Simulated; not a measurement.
### Question
K (bcc (W type), Im-3m) is relaxed with DFT-r²SCAN with PAW potentials. What lattice parameters of the conventional cell result?

### Answer
a = 5.346 Å.

Measured, for comparison: a (Å) 5.212 [static lattice; 0 K; as given in Gábor I. Csonka, John P. Perdew, Adrienn Ruzsinszky et al., Physical Review B (2009), arXiv:0903.4037] against 5.346. The calculation is for a static lattice.

The r²SCAN relaxation kept the symmetry of its start; phonons on a q-mesh show no instability.

Potentials: the later of the program's two PAW sets.
